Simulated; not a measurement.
**MgNa (quartet): wave-function methods side by side, aug-cc-pVTZ**

How much of the correlation energy of MgNa (quartet) does each wave-function method recover here?

Program: an electronic-structure code, Gaussian basis. Level of theory: aug-cc-pVTZ, core rule «outside noble gas», up to 10 orbitals frozen. These are calculated values, not measurements.

Plan: UHF; CCSD(T) on ROHF; CCSD(T) on UHF; BCCD(T) on ROHF; CCSDT on ROHF; CCSDT on UHF; Full CI.

33 further runs of the same task are left out: 6 for a known fault of the program, 11 that didn't finish, 16 set aside as unsound or not needed. Runs told in other sessions of the task aren't counted.

### 1 What is computed

The geometry is a PBE0/def2-TZVPD stationary point (not a proven minimum) of the parent state, kept for this charge and spin.

2 atoms, charge 0, spin multiplicity 4.

Atoms are counted from 1 here; the program's logs count them from 0.

No contacts short enough for the rule that draws bonds.

In the tables R marks a restricted open-shell determinant and U an unrestricted one; energies count from the table's Hartree-Fock row.

### 2 UHF

File in.yaml:

```yaml
crystal:
  periodic: [false, false, false]
  atoms:
    - {symbol: Na, position_ang: [0.000000, 0.000000, 0.000000]}
    - {symbol: Mg, position_ang: [0.000000, 0.000000, 3.241700]}
basis:
  gaussian: {orbitals: aug-cc-pVTZ}
magnetization: {spin_polarized: true, initial_magnetization: 3}
hamiltonian: {xc: hf}
output: {orbitals: {seedname: orbitals}}
```

On the command line:

```sh
$ dft run in.yaml --threads 1 --pin off --events-out ev --progress --plain --max-ram 2393MiB
```

Log:

```text
Functional definition: HF
  name "HF"
  cite "Fock, Z. Phys. 61, 126 (1930) doi:10.1007/BF01340294"
  parent pbe
  exchange = exact_x
  correlation = 0
829 factors; their error is unknown
mean field evaluation 1: about -9833.2958 eV, gradient 3.0e0 eV
mean field evaluation 2: about -9833.7612 eV, gradient 1.5e0 eV
mean field evaluation 4: about -9833.9064 eV, gradient 2.4e-1 eV
mean field evaluation 8: about -9833.9126 eV, gradient 7.6e-2 eV
mean field evaluation 16: about -9833.7576 eV, gradient 3.1e0 eV
mean field evaluation 32: about -9833.9118 eV, gradient 5.5e-1 eV
mean field evaluation 64: about -9833.9853 eV, gradient 1.3e0 eV
mean field evaluation 96: about -9833.8938 eV, gradient 6.6e-6 eV
mean field evaluation 128: about -9833.4794 eV, gradient 5.7e-1 eV
mean field -9834.37622848 eV, -361.4066604171 hartree, gradient 1.8e-5 eV, S^2 3.750080; 6 other end points of the search recorded, 0 dependent functions left out
reference -9834.37622848 eV, -361.4066604171 hartree; 13, 10 occupied and 87, 90 virtual orbitals, 829 factors
Total energy: -9834.37622848 eV, -361.4066604171 hartree
```

Run time: 5 s. Hardware: 1 thread of Arm Neoverse V2, shared host.

From the report: ⟨S²⟩ of the determinant 3.750 (pure quartet: 3.75).

### 3 CCSD(T) on ROHF

File in.yaml:

```yaml
crystal:
  periodic: [false, false, false]
  atoms:
    - {symbol: Na, position_ang: [0.000000, 0.000000, 0.000000]}
    - {symbol: Mg, position_ang: [0.000000, 0.000000, 3.241700]}
basis:
  gaussian: {orbitals: aug-cc-pVTZ}
magnetization: {spin_polarized: false, initial_magnetization: 3}
correlation: {method: ccsd_t, electrons: outside_noble_gas}
output: {forces: true}
```

Launched as before.

Log:

```text
Functional definition: HF
  name "HF"
  cite "Fock, Z. Phys. 61, 126 (1930) doi:10.1007/BF01340294"
  parent pbe
  exchange = exact_x
  correlation = 0
569 factors; integrals over basis functions are off by at most 6.3e-4 eV
mean field evaluation 1: about -9831.7515 eV, gradient 5.9e0 eV
mean field evaluation 2: about -9831.8216 eV, gradient 5.9e0 eV
mean field evaluation 4: about -9834.2761 eV, gradient 1.2e0 eV
mean field evaluation 8: about -9834.3723 eV, gradient 3.0e-1 eV
mean field evaluation 16: about -9834.3746 eV, gradient 1.7e-5 eV
mean field evaluation 32: about -9834.3737 eV, gradient 6.4e-2 eV
mean field evaluation 64: about -9829.7683 eV, gradient 7.0e0 eV
mean field evaluation 96: about -9834.3680 eV, gradient 5.2e-1 eV
mean field evaluation 128: about -9833.8148 eV, gradient 1.3e0 eV
mean field evaluation 160: about -9832.2305 eV, gradient 1.3e0 eV
mean field evaluation 192: about -9832.7035 eV, gradient 1.6e-4 eV
mean field evaluation 224: about -9832.2329 eV, gradient 6.5e-1 eV
mean field evaluation 256: about -9832.3438 eV, gradient 1.3e0 eV
mean field evaluation 288: about -9826.2419 eV, gradient 1.3e0 eV
mean field evaluation 320: about -9829.6959 eV, gradient 1.6e0 eV
mean field evaluation 352: about -9830.4665 eV, gradient 3.8e-1 eV
mean field evaluation 384: about -9826.3392 eV, gradient 7.1e0 eV
mean field -9834.37463315 eV, -361.4066017898 hartree, gradient 3.2e-6 eV, S^2 3.750000; 14 other end points of the search recorded, 0 dependent functions left out
mean field evaluation 416: about -9834.3260 eV, gradient 7.5e-1 eV
mean field evaluation 448: about -9834.3640 eV, gradient 3.1e-1 eV
mean field evaluation 480: about -9833.9356 eV, gradient 3.4e-1 eV
mean field evaluation 512: about -9834.3765 eV, gradient 1.1e-1 eV
determinant -9834.37463315 eV, -361.4066017898 hartree, with singles and doubles -9834.75036111 eV, -361.4204095376 hartree
determinant -9833.89203601 eV, -361.3888666719 hartree, with singles and doubles -9834.07884788 eV, -361.3957318816 hartree
determinant -9832.70353781 eV, -361.3451901686 hartree, with singles and doubles -9833.12626258 eV, -361.3607250173 hartree
determinant -9832.18541519 eV, -361.3261495137 hartree, with singles and doubles -9832.43888720 eV, -361.3354644381 hartree
determinant -9831.20978079 eV, -361.2902956108 hartree, with no singles and doubles
determinant -9831.05983051 eV, -361.2847850395 hartree, with no singles and doubles
determinant -9834.37463315 eV, -361.4066017898 hartree, with singles and doubles -9834.74823815 eV, -361.4203315204 hartree
determinant -9833.89203601 eV, -361.3888666719 hartree, with singles and doubles -9834.08555505 eV, -361.3959783656 hartree
determinant -9832.70353781 eV, -361.3451901686 hartree, with singles and doubles -9833.11776865 eV, -361.3604128715 hartree
determinant -9832.18541519 eV, -361.3261495137 hartree, with singles and doubles -9832.44623778 eV, -361.3357345672 hartree
10 core orbitals not correlated: weight in the atoms' cores, before any rotation towards them, 1.000 or more for the frozen orbitals, at most 0.000 for the correlated occupied ones
reference -9834.37463315 eV, -361.4066017898 hartree; 3, 0 occupied and 87, 90 virtual orbitals, 569 factors
second order -0.22131547 eV of doubles, -0.00000002 eV of singles
cycle   1  -0.37385516 eV  change   -2.5e-4 eV  update   3.1e-4
cycle   2  -0.37410412 eV  change   -2.5e-4 eV  update   2.1e-4
cycle   3  -0.37408698 eV  change    1.7e-5 eV  update   7.9e-5
cycle   4  -0.37406492 eV  change    2.2e-5 eV  update   2.7e-5
cycle   5  -0.37406699 eV  change   -2.1e-6 eV  update   5.8e-6
cycle   6  -0.37406837 eV  change   -1.4e-6 eV  update   1.8e-6
cycle   7  -0.37406875 eV  change   -3.8e-7 eV  update   4.5e-7
cycle   8  -0.37406883 eV  change   -7.3e-8 eV  update   1.2e-7
perturbative correction -0.00641133 eV, -0.0002356120 hartree
the calculation of the forces begins
Total energy: -9834.75511331 eV, -361.4205841776 hartree
Atom 0 at     0.000000     0.000000     0.000000 Å, force     0.000000    -0.000000    -0.159263 eV/Å
Atom 1 at     0.000000     0.000000     3.241700 Å, force    -0.000000     0.000000     0.159263 eV/Å
Dipole moment:     0.000000    -0.000000    -0.894733 e Å
```

Run time: 30 s. Hardware: 1 thread of Arm Neoverse V2, shared host; peak memory 0.76 GiB.

From the report: correlation -0.3805 eV; T1 0.017; largest double amplitude 0.05.

### 4 CCSD(T) on UHF

in.yaml, as its differences from that of step 3:

```diff
@@ -7,3 +7,3 @@
   gaussian: {orbitals: aug-cc-pVTZ}
-magnetization: {spin_polarized: false, initial_magnetization: 3}
+magnetization: {spin_polarized: true, initial_magnetization: 3}
 correlation: {method: ccsd_t, electrons: outside_noble_gas}
```

Launched as before.

Log:

```text
Functional definition: HF
  name "HF"
  cite "Fock, Z. Phys. 61, 126 (1930) doi:10.1007/BF01340294"
  parent pbe
  exchange = exact_x
  correlation = 0
569 factors; integrals over basis functions are off by at most 6.3e-4 eV
mean field evaluation 1: about -9833.6556 eV, gradient 3.1e0 eV
mean field evaluation 2: about -9833.7358 eV, gradient 3.1e0 eV
mean field evaluation 4: about -9834.3260 eV, gradient 7.5e-1 eV
mean field evaluation 8: about -9834.3690 eV, gradient 2.5e-1 eV
mean field evaluation 16: about -9834.3768 eV, gradient 1.3e-5 eV
mean field evaluation 32: about -9834.3768 eV, gradient 5.3e-3 eV
mean field evaluation 64: about -9833.8943 eV, gradient 2.9e-3 eV
mean field evaluation 96: about -9834.3760 eV, gradient 6.3e-2 eV
mean field evaluation 128: about -9834.3717 eV, gradient 1.6e-1 eV
mean field evaluation 160: about -9834.3765 eV, gradient 1.1e-1 eV
mean field evaluation 192: about -9834.3768 eV, gradient 1.1e-3 eV
mean field evaluation 224: about -9833.3959 eV, gradient 3.3e-3 eV
mean field evaluation 256: about -9832.7056 eV, gradient 1.8e-1 eV
mean field evaluation 288: about -9832.1876 eV, gradient 3.6e-2 eV
mean field evaluation 320: about -9831.8803 eV, gradient 2.4e-1 eV
mean field evaluation 352: about -9831.6535 eV, gradient 8.1e-4 eV
mean field evaluation 384: about -9831.4066 eV, gradient 1.0e0 eV
mean field evaluation 416: about -9831.6535 eV, gradient 4.0e-3 eV
mean field evaluation 448: about -9830.1298 eV, gradient 4.6e0 eV
mean field evaluation 480: about -9833.8943 eV, gradient 2.4e-2 eV
mean field evaluation 512: about -9832.9106 eV, gradient 2.4e0 eV
mean field evaluation 544: about -9832.6476 eV, gradient 2.0e0 eV
mean field evaluation 576: about -9828.7334 eV, gradient 1.5e0 eV
mean field evaluation 608: about -9831.8755 eV, gradient 3.9e-1 eV
mean field evaluation 640: about -9831.8388 eV, gradient 2.5e-1 eV
mean field evaluation 672: about -9831.8936 eV, gradient 6.3e-4 eV
mean field -9834.37677458 eV, -361.4066804858 hartree, gradient 2.5e-6 eV, S^2 3.750080; 23 other end points of the search recorded, 0 dependent functions left out
determinant -9834.37677458 eV, -361.4066804858 hartree, with singles and doubles -9834.75363023 eV, -361.4205296756 hartree
determinant -9833.89433841 eV, -361.3889512836 hartree, with singles and doubles -9834.08176725 eV, -361.3958391665 hartree
determinant -9833.39592453 eV, -361.3706349112 hartree, with singles and doubles -9833.81066728 eV, -361.3858764262 hartree
determinant -9832.70475384 eV, -361.3452348570 hartree, with singles and doubles -9833.12018188 eV, -361.3605015558 hartree
determinant -9832.44768969 eV, -361.3357879237 hartree, with singles and doubles -9832.79616673 eV, -361.3485942186 hartree
determinant -9832.18773570 eV, -361.3262347907 hartree, with singles and doubles -9832.44586002 eV, -361.3357206846 hartree
determinant -9831.89364682 eV, -361.3154272237 hartree, with singles and doubles -9832.13966198 eV, -361.3244681141 hartree
determinant -9831.85559536 eV, -361.3140288586 hartree, with singles and doubles -9832.05509677 eV, -361.3213604000 hartree
determinant -9831.65350406 eV, -361.3066021403 hartree, with singles and doubles -9831.99567652 eV, -361.3191767460 hartree
determinant -9831.34340847 eV, -361.2952063372 hartree, with singles and doubles -9831.63329722 eV, -361.3058595524 hartree
determinant -9834.37677458 eV, -361.4066804858 hartree, with singles and doubles -9834.75027525 eV, -361.4204063823 hartree
determinant -9833.89433841 eV, -361.3889512836 hartree, with singles and doubles -9834.08783962 eV, -361.3960623217 hartree
determinant -9833.39592453 eV, -361.3706349112 hartree, with singles and doubles -9833.80683674 eV, -361.3857356565 hartree
determinant -9832.70475384 eV, -361.3452348570 hartree, with singles and doubles -9833.11907989 eV, -361.3604610586 hartree
determinant -9832.44768969 eV, -361.3357879237 hartree, with singles and doubles -9832.81149554 eV, -361.3491575420 hartree
determinant -9832.18773570 eV, -361.3262347907 hartree, with singles and doubles -9832.44838400 eV, -361.3358134392 hartree
determinant -9831.89364682 eV, -361.3154272237 hartree, with singles and doubles -9832.14344057 eV, -361.3246069747 hartree
determinant -9831.85559536 eV, -361.3140288586 hartree, with singles and doubles -9832.06856913 eV, -361.3218555001 hartree
10 core orbitals not correlated: weight in the atoms' cores, before any rotation towards them, 1.000 or more for the frozen orbitals, at most 0.000 for the correlated occupied ones
reference -9834.37677458 eV, -361.4066804858 hartree; 3, 0 occupied and 87, 90 virtual orbitals, 569 factors
second order -0.22122135 eV of doubles, -0.00000000 eV of singles
cycle   1  -0.37375156 eV  change   -2.5e-4 eV  update   3.1e-4
cycle   2  -0.37400121 eV  change   -2.5e-4 eV  update   2.1e-4
cycle   3  -0.37398414 eV  change    1.7e-5 eV  update   7.9e-5
cycle   4  -0.37396203 eV  change    2.2e-5 eV  update   2.7e-5
cycle   5  -0.37396410 eV  change   -2.1e-6 eV  update   5.9e-6
cycle   6  -0.37396550 eV  change   -1.4e-6 eV  update   1.8e-6
cycle   7  -0.37396588 eV  change   -3.8e-7 eV  update   4.6e-7
cycle   8  -0.37396595 eV  change   -7.5e-8 eV  update   1.2e-7
perturbative correction -0.00640677 eV, -0.0002354446 hartree
the calculation of the forces begins
Total energy: -9834.75714730 eV, -361.4206589256 hartree
Atom 0 at     0.000000     0.000000     0.000000 Å, force     0.000000    -0.000000    -0.158990 eV/Å
Atom 1 at     0.000000     0.000000     3.241700 Å, force    -0.000000     0.000000     0.158990 eV/Å
Dipole moment:     0.000000    -0.000000    -0.893191 e Å
```

It took 41 s on 1 thread of Arm Neoverse V2, shared host; peak memory 0.76 GiB.

From the report: ⟨S²⟩ of the determinant 3.750 (pure quartet: 3.75); correlation -0.3804 eV; T1 0.017; largest double amplitude 0.05.

### 5 BCCD(T) on ROHF

File in.yaml:

```yaml
crystal:
  periodic: [false, false, false]
  atoms:
    - {symbol: Na, position_ang: [0.000000, 0.000000, 0.000000]}
    - {symbol: Mg, position_ang: [0.000000, 0.000000, 3.241700]}
basis:
  gaussian: {orbitals: aug-cc-pVTZ}
magnetization: {spin_polarized: false, initial_magnetization: 3}
correlation: {method: bccd_t, electrons: outside_noble_gas}
```

Same command.

Log:

```text
Functional definition: HF
  name "HF"
  cite "Fock, Z. Phys. 61, 126 (1930) doi:10.1007/BF01340294"
  parent pbe
  exchange = exact_x
  correlation = 0
569 factors; integrals over basis functions are off by at most 6.3e-4 eV
mean field evaluation 1: about -9831.7515 eV, gradient 5.9e0 eV
mean field evaluation 2: about -9831.8216 eV, gradient 5.9e0 eV
mean field evaluation 4: about -9834.2761 eV, gradient 1.2e0 eV
mean field evaluation 8: about -9834.3723 eV, gradient 3.0e-1 eV
mean field evaluation 16: about -9834.3746 eV, gradient 1.7e-5 eV
mean field evaluation 32: about -9834.3737 eV, gradient 6.4e-2 eV
mean field evaluation 64: about -9829.7683 eV, gradient 7.0e0 eV
mean field evaluation 96: about -9834.3680 eV, gradient 5.2e-1 eV
mean field evaluation 128: about -9833.8148 eV, gradient 1.3e0 eV
mean field evaluation 160: about -9832.2305 eV, gradient 1.3e0 eV
mean field evaluation 192: about -9832.7035 eV, gradient 1.6e-4 eV
mean field evaluation 224: about -9832.2329 eV, gradient 6.5e-1 eV
mean field evaluation 256: about -9832.3438 eV, gradient 1.3e0 eV
mean field evaluation 288: about -9826.2419 eV, gradient 1.3e0 eV
mean field evaluation 320: about -9829.6959 eV, gradient 1.6e0 eV
mean field evaluation 352: about -9830.4665 eV, gradient 3.8e-1 eV
mean field evaluation 384: about -9826.3392 eV, gradient 7.1e0 eV
mean field -9834.37463315 eV, -361.4066017898 hartree, gradient 3.2e-6 eV, S^2 3.750000; 14 other end points of the search recorded, 0 dependent functions left out
mean field evaluation 416: about -9834.3260 eV, gradient 7.5e-1 eV
mean field evaluation 448: about -9834.3640 eV, gradient 3.1e-1 eV
mean field evaluation 480: about -9833.9356 eV, gradient 3.4e-1 eV
mean field evaluation 512: about -9834.3765 eV, gradient 1.1e-1 eV
determinant -9834.37463315 eV, -361.4066017898 hartree, with singles and doubles -9834.75036111 eV, -361.4204095376 hartree
determinant -9833.89203601 eV, -361.3888666719 hartree, with singles and doubles -9834.07884788 eV, -361.3957318816 hartree
determinant -9832.70353781 eV, -361.3451901686 hartree, with singles and doubles -9833.12626258 eV, -361.3607250173 hartree
determinant -9832.18541519 eV, -361.3261495137 hartree, with singles and doubles -9832.43888720 eV, -361.3354644381 hartree
determinant -9831.20978079 eV, -361.2902956108 hartree, with no singles and doubles
determinant -9831.05983051 eV, -361.2847850395 hartree, with no singles and doubles
determinant -9834.37463315 eV, -361.4066017898 hartree, with singles and doubles -9834.74823815 eV, -361.4203315204 hartree
determinant -9833.89203601 eV, -361.3888666719 hartree, with singles and doubles -9834.08555505 eV, -361.3959783656 hartree
determinant -9832.70353781 eV, -361.3451901686 hartree, with singles and doubles -9833.11776865 eV, -361.3604128715 hartree
determinant -9832.18541519 eV, -361.3261495137 hartree, with singles and doubles -9832.44623778 eV, -361.3357345672 hartree
10 core orbitals not correlated: weight in the atoms' cores, before any rotation towards them, 1.000 or more for the frozen orbitals, at most 0.000 for the correlated occupied ones
reference -9834.37463315 eV, -361.4066017898 hartree; 3, 0 occupied and 87, 90 virtual orbitals, 569 factors
second order -0.22131547 eV of doubles, -0.00000002 eV of singles
cycle   1  -0.37414089 eV  change   -5.4e-4 eV  update   2.1e-3
cycle   2  -0.37395974 eV  change    1.8e-4 eV  update   1.4e-3
cycle   3  -0.37402606 eV  change   -6.6e-5 eV  update   6.4e-4
cycle   4  -0.37405143 eV  change   -2.5e-5 eV  update   2.1e-4
cycle   5  -0.37404362 eV  change    7.8e-6 eV  update   5.4e-5
cycle   6  -0.37404341 eV  change    2.1e-7 eV  update   1.4e-5
cycle   7  -0.37404475 eV  change   -1.3e-6 eV  update   4.3e-6
cycle   8  -0.37404520 eV  change   -4.5e-7 eV  update   1.4e-6
perturbative correction -0.00652390 eV, -0.0002397490 hartree
Total energy: -9834.75520226 eV, -361.4205874465 hartree
```

It took 18 s on 1 thread of Arm Neoverse V2, shared host; peak memory 0.49 GiB.

From the report: correlation -0.3806 eV; largest double amplitude 0.05.

(Part 1 of 2 ends here.)
